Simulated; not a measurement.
# CH₂Si (triplet): PBE, BLYP, r2SCAN, B97M-V, PBE0, B3LYP over vertical spin and charge gaps, def2-QZVPP

Aim: run CH₂Si (triplet) with these functionals over vertical spin and charge gaps, and hold them against the top wave-function level at the same points.

The runs use an electronic-structure code, Gaussian basis; def2-QZVPP, all electrons in the functionals.

The runs, in order: PBE, BLYP, r2SCAN, B97M-V, PBE0, B3LYP, at charge 0, triplet; charge 0, singlet; charge 0, quintet; charge 1, doublet; charge 1, quartet.

2 further runs of the same task are left out: 2 set aside as unsound or not needed.

**1. The geometry**

The geometry is a PBE0/def2-TZVP stationary point (not a proven minimum).

4 atoms, charge 0, spin multiplicity 3.

Atoms are counted from 1 here; the program's logs count them from 0.

Bond lengths: Si1–C2 1.820 Å, Si1–H3 1.492 Å, Si1–H4 1.492 Å. Angles: C2–Si1–H3 125.7°, C2–Si1–H4 125.7°, H3–Si1–H4 108.7°.

No dispersion term is added; B97M-V holds VV10 nonlocal correlation. B3LYP takes the VWN-RPA correlation.

The geometry shown and the zero of energy belong to the point charge 0, triplet. The yardstick, UCCSD(T), and other wave-function levels (R restricted, U unrestricted, valence and pair active spaces) come from earlier runs.

**2. PBE, charge 0, triplet**

Contents of in.yaml:

```yaml
crystal:
  periodic: [false, false, false]
  atoms:
    - {symbol: Si, position_ang: [0.000000, 0.000000, 0.477506]}
    - {symbol: C, position_ang: [0.000000, 0.000000, -1.342750]}
    - {symbol: H, position_ang: [0.000000, 1.212489, 1.347482]}
    - {symbol: H, position_ang: [0.000000, -1.212489, 1.347482]}
basis:
  gaussian: {orbitals: "def2-QZVPP.json"}
magnetization: {spin_polarized: true, initial_magnetization: 2}
hamiltonian: {xc: {name: PBE}}
output: {orbitals: {seedname: orbitals}}
```

Run with:

```console
dft run in.yaml --threads 1 --pin off --events-out ev --progress --plain --max-ram 2393MiB
```

What it wrote, cut to the lines that bear on the results:

```text
Functional definition: PBE
  name "PBE"
  cite "Perdew, Burke & Ernzerhof, Phys. Rev. Lett. 77, 3865 (1996) doi:10.1103/PhysRevLett.77.3865"
  parent pbe
[...]
652 factors; their error is unknown
[...]
mean field -8936.12119749 eV, -328.3963968872 hartree, gradient 3.2e-6 eV, S^2 2.006375; 7 other end points of the search recorded, 0 dependent functions left out
reference -8936.12124009 eV, -328.3963984526 hartree; 12, 10 occupied and 175, 177 virtual orbitals, 652 factors
Total energy: -8936.12124009 eV, -328.3963984526 hartree
```

Run time: 18 s. Hardware: 1 thread of Arm Neoverse V1, shared host; peak memory 0.34 GiB.

From the report: ⟨S²⟩ of the determinant 2.006 (pure triplet: 2.00).

**3. PBE, charge 0, singlet**

Changes to in.yaml since step 2:

```diff
@@ -9,3 +9,3 @@
   gaussian: {orbitals: "def2-QZVPP.json"}
-magnetization: {spin_polarized: true, initial_magnetization: 2}
+magnetization: {spin_polarized: true, initial_magnetization: 0}
 hamiltonian: {xc: {name: PBE}}
```

Same command.

What it wrote, cut to the lines that bear on the results:

```text
Functional definition: PBE
  name "PBE"
  cite "Perdew, Burke & Ernzerhof, Phys. Rev. Lett. 77, 3865 (1996) doi:10.1103/PhysRevLett.77.3865"
  parent pbe
[...]
652 factors; their error is unknown
[...]
mean field -8936.23664264 eV, -328.4006394183 hartree, gradient 3.3e-6 eV, S^2 0.557292; 20 other end points of the search recorded, 0 dependent functions left out
reference -8936.23668269 eV, -328.4006408900 hartree; 11, 11 occupied and 176, 176 virtual orbitals, 652 factors
Total energy: -8936.23668269 eV, -328.4006408900 hartree
```

It took 44 s on 1 thread of Arm Neoverse V1, shared host; peak memory 0.39 GiB.

From the report: ⟨S²⟩ of the determinant 0.557 (pure singlet: 0.00). The determinant is far from a pure spin state, so its energy mixes those of several spin states (harmless only where they are near-degenerate, as at dissociation).

From charge 0, triplet: -2.7 kcal/mol.

**4. PBE, charge 0, quintet**

Changes to in.yaml since step 3:

```diff
@@ -9,3 +9,3 @@
   gaussian: {orbitals: "def2-QZVPP.json"}
-magnetization: {spin_polarized: true, initial_magnetization: 0}
+magnetization: {spin_polarized: true, initial_magnetization: 4}
 hamiltonian: {xc: {name: PBE}}
```

The command is unchanged.

What it wrote, cut to the lines that bear on the results:

```text
Functional definition: PBE
  name "PBE"
  cite "Perdew, Burke & Ernzerhof, Phys. Rev. Lett. 77, 3865 (1996) doi:10.1103/PhysRevLett.77.3865"
  parent pbe
[...]
652 factors; their error is unknown
[...]
mean field -8934.11064134 eV, -328.3225103116 hartree, gradient 5.7e-5 eV, S^2 6.005283; 0 other end points of the search recorded, 0 dependent functions left out
reference -8934.11068716 eV, -328.3225119956 hartree; 13, 9 occupied and 174, 178 virtual orbitals, 652 factors
Total energy: -8934.11068716 eV, -328.3225119956 hartree
```

Wall time 3.2 s (1 thread of Arm Neoverse V1, shared host).

From the report: ⟨S²⟩ of the determinant 6.005 (pure quintet: 6.00).

From charge 0, triplet: +46.4 kcal/mol.

**5. PBE, charge 1, doublet**

Changes to in.yaml since step 4:

```diff
@@ -9,3 +9,4 @@
   gaussian: {orbitals: "def2-QZVPP.json"}
-magnetization: {spin_polarized: true, initial_magnetization: 4}
+total_charge: 1
+magnetization: {spin_polarized: true, initial_magnetization: 1}
 hamiltonian: {xc: {name: PBE}}
```

The command is unchanged.

What it wrote, cut to the lines that bear on the results:

```text
Functional definition: PBE
  name "PBE"
  cite "Perdew, Burke & Ernzerhof, Phys. Rev. Lett. 77, 3865 (1996) doi:10.1103/PhysRevLett.77.3865"
  parent pbe
[...]
652 factors; their error is unknown
[...]
mean field -8927.07788737 eV, -328.0640613701 hartree, gradient 6.5e-6 eV, S^2 1.292635; 19 other end points of the search recorded, 0 dependent functions left out
reference -8927.07793000 eV, -328.0640629369 hartree; 11, 10 occupied and 176, 177 virtual orbitals, 652 factors
Total energy: -8927.07793000 eV, -328.0640629369 hartree
```

Wall time 44 s (1 thread of Arm Neoverse V1, shared host); peak memory 0.39 GiB.

From the report: ⟨S²⟩ of the determinant 1.293 (pure doublet: 0.75). The determinant is far from a pure spin state, so its energy mixes those of several spin states (harmless only where they are near-degenerate, as at dissociation).

From charge 0, triplet: +208.5 kcal/mol.

**6. PBE, charge 1, quartet**

Changes to in.yaml since step 5:

```diff
@@ -10,3 +10,3 @@
 total_charge: 1
-magnetization: {spin_polarized: true, initial_magnetization: 1}
+magnetization: {spin_polarized: true, initial_magnetization: 3}
 hamiltonian: {xc: {name: PBE}}
```

Same command.

What it wrote, cut to the lines that bear on the results:

```text
Functional definition: PBE
  name "PBE"
  cite "Perdew, Burke & Ernzerhof, Phys. Rev. Lett. 77, 3865 (1996) doi:10.1103/PhysRevLett.77.3865"
  parent pbe
[...]
652 factors; their error is unknown
[...]
mean field -8927.16841395 eV, -328.0673881605 hartree, gradient 3.1e-5 eV, S^2 3.751433; 0 other end points of the search recorded, 0 dependent functions left out
reference -8927.16845915 eV, -328.0673898215 hartree; 12, 9 occupied and 175, 178 virtual orbitals, 652 factors
Total energy: -8927.16845915 eV, -328.0673898215 hartree
```

Wall time 3.4 s (1 thread of Arm Neoverse V1, shared host).

From the report: ⟨S²⟩ of the determinant 3.751 (pure quartet: 3.75).

From charge 0, triplet: +206.5 kcal/mol.

**7. BLYP, charge 0, triplet**

Changes to in.yaml since step 6:

```diff
@@ -9,5 +9,3 @@
   gaussian: {orbitals: "def2-QZVPP.json"}
-total_charge: 1
-magnetization: {spin_polarized: true, initial_magnetization: 3}
-hamiltonian: {xc: {name: PBE}}
-output: {orbitals: {seedname: orbitals}}
+magnetization: {spin_polarized: true, initial_magnetization: 2}
+hamiltonian: {xc: {name: BLYP}}
```

Launched as before.

What it wrote, cut to the lines that bear on the results:

```text
Functional definition: BLYP
  name "BLYP"
  cite "Becke, Phys. Rev. A 38, 3098 (1988) doi:10.1103/PhysRevA.38.3098"
  cite "Lee, Yang & Parr, Phys. Rev. B 37, 785 (1988) doi:10.1103/PhysRevB.37.785"
[...]
652 factors; their error is unknown
[...]
mean field -8941.42327502 eV, -328.5912446426 hartree, gradient 6.7e-6 eV, S^2 2.004955; 7 other end points of the search recorded, 0 dependent functions left out
reference -8941.42358121 eV, -328.5912558948 hartree; 12, 10 occupied and 175, 177 virtual orbitals, 652 factors
Total energy: -8941.42358121 eV, -328.5912558948 hartree
```

Run time: 18 s. Hardware: 1 thread of Arm Neoverse V1, shared host; peak memory 0.34 GiB.

From the report: ⟨S²⟩ of the determinant 2.005 (pure triplet: 2.00).

**8. BLYP, charge 0, singlet**

Changes to in.yaml since step 7:

```diff
@@ -9,3 +9,3 @@
   gaussian: {orbitals: "def2-QZVPP.json"}
-magnetization: {spin_polarized: true, initial_magnetization: 2}
+magnetization: {spin_polarized: true, initial_magnetization: 0}
 hamiltonian: {xc: {name: BLYP}}
```

Launched as before.

What it wrote, cut to the lines that bear on the results:

```text
Functional definition: BLYP
  name "BLYP"
  cite "Becke, Phys. Rev. A 38, 3098 (1988) doi:10.1103/PhysRevA.38.3098"
  cite "Lee, Yang & Parr, Phys. Rev. B 37, 785 (1988) doi:10.1103/PhysRevB.37.785"
[...]
652 factors; their error is unknown
[...]
mean field -8941.61530517 eV, -328.5983016205 hartree, gradient 1.0e-6 eV, S^2 0.495377; 18 other end points of the search recorded, 0 dependent functions left out
reference -8941.61560434 eV, -328.5983126146 hartree; 11, 11 occupied and 176, 176 virtual orbitals, 652 factors
Total energy: -8941.61560434 eV, -328.5983126146 hartree
```

Wall time 39 s (1 thread of Arm Neoverse V1, shared host); peak memory 0.39 GiB.

From the report: ⟨S²⟩ of the determinant 0.495 (pure singlet: 0.00).

From charge 0, triplet: -4.4 kcal/mol.

**9. BLYP, charge 0, quintet**

Changes to in.yaml since step 8:

```diff
@@ -9,3 +9,3 @@
   gaussian: {orbitals: "def2-QZVPP.json"}
-magnetization: {spin_polarized: true, initial_magnetization: 0}
+magnetization: {spin_polarized: true, initial_magnetization: 4}
 hamiltonian: {xc: {name: BLYP}}
```

Launched as before.

What it wrote, cut to the lines that bear on the results:

```text
Functional definition: BLYP
  name "BLYP"
  cite "Becke, Phys. Rev. A 38, 3098 (1988) doi:10.1103/PhysRevA.38.3098"
  cite "Lee, Yang & Parr, Phys. Rev. B 37, 785 (1988) doi:10.1103/PhysRevB.37.785"
[...]
652 factors; their error is unknown
[...]
mean field -8939.13109465 eV, -328.5070085678 hartree, gradient 9.2e-6 eV, S^2 6.004504; 0 other end points of the search recorded, 0 dependent functions left out
reference -8939.13139953 eV, -328.5070197720 hartree; 13, 9 occupied and 174, 178 virtual orbitals, 652 factors
Total energy: -8939.13139953 eV, -328.5070197720 hartree
```

It took 3.5 s on 1 thread of Arm Neoverse V1, shared host.

From the report: ⟨S²⟩ of the determinant 6.005 (pure quintet: 6.00).

From charge 0, triplet: +52.9 kcal/mol.

**10. BLYP, charge 1, doublet**

Changes to in.yaml since step 9:

```diff
@@ -9,3 +9,4 @@
   gaussian: {orbitals: "def2-QZVPP.json"}
-magnetization: {spin_polarized: true, initial_magnetization: 4}
+total_charge: 1
+magnetization: {spin_polarized: true, initial_magnetization: 1}
 hamiltonian: {xc: {name: BLYP}}
```

Launched as before.

What it wrote, cut to the lines that bear on the results:

```text
Functional definition: BLYP
  name "BLYP"
  cite "Becke, Phys. Rev. A 38, 3098 (1988) doi:10.1103/PhysRevA.38.3098"
  cite "Lee, Yang & Parr, Phys. Rev. B 37, 785 (1988) doi:10.1103/PhysRevB.37.785"
[...]
652 factors; their error is unknown
[...]
mean field -8932.55528707 eV, -328.2653520963 hartree, gradient 1.4e-5 eV, S^2 1.221946; 19 other end points of the search recorded, 0 dependent functions left out
reference -8932.55558282 eV, -328.2653629650 hartree; 11, 10 occupied and 176, 177 virtual orbitals, 652 factors
Total energy: -8932.55558282 eV, -328.2653629650 hartree
```

It took 46 s on 1 thread of Arm Neoverse V1, shared host; peak memory 0.39 GiB.

From the report: ⟨S²⟩ of the determinant 1.222 (pure doublet: 0.75).

From charge 0, triplet: +204.5 kcal/mol.

**11. BLYP, charge 1, quartet**

Changes to in.yaml since step 10:

```diff
@@ -10,3 +10,3 @@
 total_charge: 1
-magnetization: {spin_polarized: true, initial_magnetization: 1}
+magnetization: {spin_polarized: true, initial_magnetization: 3}
 hamiltonian: {xc: {name: BLYP}}
```

Launched as before.

What it wrote, cut to the lines that bear on the results:

```text
Functional definition: BLYP
  name "BLYP"
  cite "Becke, Phys. Rev. A 38, 3098 (1988) doi:10.1103/PhysRevA.38.3098"
  cite "Lee, Yang & Parr, Phys. Rev. B 37, 785 (1988) doi:10.1103/PhysRevB.37.785"
[...]
652 factors; their error is unknown
[...]
mean field -8932.44929935 eV, -328.2614571194 hartree, gradient 4.0e-5 eV, S^2 3.751756; 0 other end points of the search recorded, 0 dependent functions left out
reference -8932.44960011 eV, -328.2614681723 hartree; 12, 9 occupied and 175, 178 virtual orbitals, 652 factors
Total energy: -8932.44960011 eV, -328.2614681723 hartree
```

Run time: 3.9 s. Hardware: 1 thread of Arm Neoverse V1, shared host.

From the report: ⟨S²⟩ of the determinant 3.752 (pure quartet: 3.75).

From charge 0, triplet: +206.9 kcal/mol.

**12. r2SCAN, charge 0, triplet**

Changes to in.yaml since step 11:

```diff
@@ -9,4 +9,3 @@
   gaussian: {orbitals: "def2-QZVPP.json"}
-total_charge: 1
-magnetization: {spin_polarized: true, initial_magnetization: 3}
-hamiltonian: {xc: {name: BLYP}}
+magnetization: {spin_polarized: true, initial_magnetization: 2}
+hamiltonian: {xc: {name: r2SCAN}}
```

The command is unchanged.

What it wrote, cut to the lines that bear on the results:

```text
Functional definition: r2SCAN
  name "r2SCAN"
  cite "Furness, Kaplan, Ning, Perdew & Sun, J. Phys. Chem. Lett. 11, 8208 (2020) doi:10.1021/acs.jpclett.0c02405"
  cite "Furness, Kaplan, Ning, Perdew & Sun, J. Phys. Chem. Lett. 11, 9248 (2020) doi:10.1021/acs.jpclett.0c03077"
  parent r2scan
[...]
652 factors; their error is unknown
[...]
mean field -8940.25148605 eV, -328.5481821921 hartree, gradient 9.5e-6 eV, S^2 2.020853; 6 other end points of the search recorded, 0 dependent functions left out
reference -8940.25150320 eV, -328.5481828225 hartree; 12, 10 occupied and 175, 177 virtual orbitals, 652 factors
Total energy: -8940.25150320 eV, -328.5481828225 hartree
```

Wall time 47 s (1 thread of Arm Neoverse V1, shared host); peak memory 0.4 GiB.

From the report: ⟨S²⟩ of the determinant 2.021 (pure triplet: 2.00).

**13. r2SCAN, charge 0, singlet**

Changes to in.yaml since step 12:

```diff
@@ -9,3 +9,3 @@
   gaussian: {orbitals: "def2-QZVPP.json"}
-magnetization: {spin_polarized: true, initial_magnetization: 2}
+magnetization: {spin_polarized: true, initial_magnetization: 0}
 hamiltonian: {xc: {name: r2SCAN}}
```

Launched as before.

What it wrote, cut to the lines that bear on the results:

```text
Functional definition: r2SCAN
  name "r2SCAN"
  cite "Furness, Kaplan, Ning, Perdew & Sun, J. Phys. Chem. Lett. 11, 8208 (2020) doi:10.1021/acs.jpclett.0c02405"
  cite "Furness, Kaplan, Ning, Perdew & Sun, J. Phys. Chem. Lett. 11, 9248 (2020) doi:10.1021/acs.jpclett.0c03077"
  parent r2scan
[...]
652 factors; their error is unknown
[...]
mean field -8940.33145208 eV, -328.5511208896 hartree, gradient 3.9e-6 eV, S^2 0.695229; 20 other end points of the search recorded, 0 dependent functions left out
reference -8940.33146912 eV, -328.5511215157 hartree; 11, 11 occupied and 176, 176 virtual orbitals, 652 factors
Total energy: -8940.33146912 eV, -328.5511215157 hartree
```

Run time: 2.2 min. Hardware: 1 thread of Arm Neoverse V1, shared host; peak memory 0.46 GiB.

From the report: ⟨S²⟩ of the determinant 0.695 (pure singlet: 0.00). The determinant is far from a pure spin state, so its energy mixes those of several spin states (harmless only where they are near-degenerate, as at dissociation).

From charge 0, triplet: -1.8 kcal/mol.

**14. r2SCAN, charge 0, quintet**

Changes to in.yaml since step 13:

```diff
@@ -9,3 +9,3 @@
   gaussian: {orbitals: "def2-QZVPP.json"}
-magnetization: {spin_polarized: true, initial_magnetization: 0}
+magnetization: {spin_polarized: true, initial_magnetization: 4}
 hamiltonian: {xc: {name: r2SCAN}}
```

The command is unchanged.

What it wrote, cut to the lines that bear on the results:

```text
Functional definition: r2SCAN
  name "r2SCAN"
  cite "Furness, Kaplan, Ning, Perdew & Sun, J. Phys. Chem. Lett. 11, 8208 (2020) doi:10.1021/acs.jpclett.0c02405"
  cite "Furness, Kaplan, Ning, Perdew & Sun, J. Phys. Chem. Lett. 11, 9248 (2020) doi:10.1021/acs.jpclett.0c03077"
  parent r2scan
[...]
652 factors; their error is unknown
[...]
mean field -8938.65590955 eV, -328.4895458373 hartree, gradient 8.5e-5 eV, S^2 6.011088; 0 other end points of the search recorded, 0 dependent functions left out
reference -8938.65592811 eV, -328.4895465196 hartree; 13, 9 occupied and 174, 178 virtual orbitals, 652 factors
Total energy: -8938.65592811 eV, -328.4895465196 hartree
```

Wall time 7.5 s (1 thread of Arm Neoverse V1, shared host).

From the report: ⟨S²⟩ of the determinant 6.011 (pure quintet: 6.00).

From charge 0, triplet: +36.8 kcal/mol.

**15. r2SCAN, charge 1, doublet**

Changes to in.yaml since step 14:

```diff
@@ -9,3 +9,4 @@
   gaussian: {orbitals: "def2-QZVPP.json"}
-magnetization: {spin_polarized: true, initial_magnetization: 4}
+total_charge: 1
+magnetization: {spin_polarized: true, initial_magnetization: 1}
 hamiltonian: {xc: {name: r2SCAN}}
```

Same command.

What it wrote, cut to the lines that bear on the results:

```text
Functional definition: r2SCAN
  name "r2SCAN"
  cite "Furness, Kaplan, Ning, Perdew & Sun, J. Phys. Chem. Lett. 11, 8208 (2020) doi:10.1021/acs.jpclett.0c02405"
  cite "Furness, Kaplan, Ning, Perdew & Sun, J. Phys. Chem. Lett. 11, 9248 (2020) doi:10.1021/acs.jpclett.0c03077"
  parent r2scan
[...]
652 factors; their error is unknown
[...]
mean field -8931.30550531 eV, -328.2194234638 hartree, gradient 7.6e-6 eV, S^2 1.438694; 14 other end points of the search recorded, 0 dependent functions left out
reference -8931.30552054 eV, -328.2194240237 hartree; 11, 10 occupied and 176, 177 virtual orbitals, 652 factors
Total energy: -8931.30552054 eV, -328.2194240237 hartree
```

It took 90 s on 1 thread of Arm Neoverse V1, shared host; peak memory 0.42 GiB.

From the report: ⟨S²⟩ of the determinant 1.439 (pure doublet: 0.75). The determinant is far from a pure spin state, so its energy mixes those of several spin states (harmless only where they are near-degenerate, as at dissociation).

From charge 0, triplet: +206.3 kcal/mol.

**16. r2SCAN, charge 1, quartet**

Changes to in.yaml since step 15:

```diff
@@ -10,3 +10,3 @@
 total_charge: 1
-magnetization: {spin_polarized: true, initial_magnetization: 1}
+magnetization: {spin_polarized: true, initial_magnetization: 3}
 hamiltonian: {xc: {name: r2SCAN}}
```

Launched as before.

What it wrote, cut to the lines that bear on the results:

```text
Functional definition: r2SCAN
  name "r2SCAN"
  cite "Furness, Kaplan, Ning, Perdew & Sun, J. Phys. Chem. Lett. 11, 8208 (2020) doi:10.1021/acs.jpclett.0c02405"
  cite "Furness, Kaplan, Ning, Perdew & Sun, J. Phys. Chem. Lett. 11, 9248 (2020) doi:10.1021/acs.jpclett.0c03077"
  parent r2scan
[...]
652 factors; their error is unknown
[...]
mean field -8931.58996883 eV, -328.2298773055 hartree, gradient 4.1e-5 eV, S^2 3.752758; 0 other end points of the search recorded, 0 dependent functions left out
reference -8931.58998451 eV, -328.2298778815 hartree; 12, 9 occupied and 175, 178 virtual orbitals, 652 factors
Total energy: -8931.58998451 eV, -328.2298778815 hartree
```

Run time: 7 s. Hardware: 1 thread of Arm Neoverse V1, shared host.

From the report: ⟨S²⟩ of the determinant 3.753 (pure quartet: 3.75).

From charge 0, triplet: +199.7 kcal/mol.

**17. B97M-V, charge 0, triplet**

Changes to in.yaml since step 16:

```diff
@@ -9,4 +9,3 @@
   gaussian: {orbitals: "def2-QZVPP.json"}
-total_charge: 1
-magnetization: {spin_polarized: true, initial_magnetization: 3}
-hamiltonian: {xc: {name: r2SCAN}}
+magnetization: {spin_polarized: true, initial_magnetization: 2}
+hamiltonian: {xc: {name: B97M-V}}
```

Same command.

What it wrote, cut to the lines that bear on the results:

```text
Functional definition: B97M-V
  name "B97M-V"
  cite "Mardirossian & Head-Gordon, J. Chem. Phys. 142, 074111 (2015) doi:10.1063/1.4907719"
  cite "Becke, J. Chem. Phys. 107, 8554 (1997) doi:10.1063/1.475007"
  cite "Vydrov & Van Voorhis, J. Chem. Phys. 133, 244103 (2010) doi:10.1063/1.3521275"
  # Of w^i u^j: cxij and so on, Table III.
[...]
  gx(w, u) = cx00 + cx01*u + cx02*u^2 + (cx10 + cx11*u)*w
[...]
  gos(w, u) = cos00 + cos01*u + cos03*u^3 + cos10*w + cos32*w^3*u^2
[...]
      + integral(e_c_pw_mod_opposite_spin*gos(b97_w_opposite, b97_u_opposite)) + vv10(b, c)
652 factors; their error is unknown
[...]
mean field -8939.72537511 eV, -328.5288479719 hartree, gradient 5.5e-6 eV, S^2 2.008664; 3 other end points of the search recorded, 0 dependent functions left out
reference -8939.72543676 eV, -328.5288502372 hartree; 12, 10 occupied and 175, 177 virtual orbitals, 652 factors
Total energy: -8939.72543676 eV, -328.5288502372 hartree
```

Wall time 62 s (1 thread of Arm Neoverse V1, shared host); peak memory 0.43 GiB.

From the report: ⟨S²⟩ of the determinant 2.009 (pure triplet: 2.00).

**18. B97M-V, charge 0, singlet**

Changes to in.yaml since step 17:

```diff
@@ -9,3 +9,3 @@
   gaussian: {orbitals: "def2-QZVPP.json"}
-magnetization: {spin_polarized: true, initial_magnetization: 2}
+magnetization: {spin_polarized: true, initial_magnetization: 0}
 hamiltonian: {xc: {name: B97M-V}}
```

Same command.

What it wrote, cut to the lines that bear on the results:

```text
Functional definition: B97M-V
  name "B97M-V"
  cite "Mardirossian & Head-Gordon, J. Chem. Phys. 142, 074111 (2015) doi:10.1063/1.4907719"
  cite "Becke, J. Chem. Phys. 107, 8554 (1997) doi:10.1063/1.475007"
  cite "Vydrov & Van Voorhis, J. Chem. Phys. 133, 244103 (2010) doi:10.1063/1.3521275"
  # Of w^i u^j: cxij and so on, Table III.
[...]
  gx(w, u) = cx00 + cx01*u + cx02*u^2 + (cx10 + cx11*u)*w
[...]
  gos(w, u) = cos00 + cos01*u + cos03*u^3 + cos10*w + cos32*w^3*u^2
[...]
      + integral(e_c_pw_mod_opposite_spin*gos(b97_w_opposite, b97_u_opposite)) + vv10(b, c)
652 factors; their error is unknown
[...]
mean field -8939.81207473 eV, -328.5320341239 hartree, gradient 8.0e-6 eV, S^2 0.472754; 14 other end points of the search recorded, 0 dependent functions left out
reference -8939.81213395 eV, -328.5320363002 hartree; 11, 11 occupied and 176, 176 virtual orbitals, 652 factors
Total energy: -8939.81213395 eV, -328.5320363002 hartree
```

Run time: 89 s. Hardware: 1 thread of Arm Neoverse V1, shared host; peak memory 0.47 GiB.

From the report: ⟨S²⟩ of the determinant 0.473 (pure singlet: 0.00).

From charge 0, triplet: -2.0 kcal/mol.

(Part 1 of 2 ends here.)
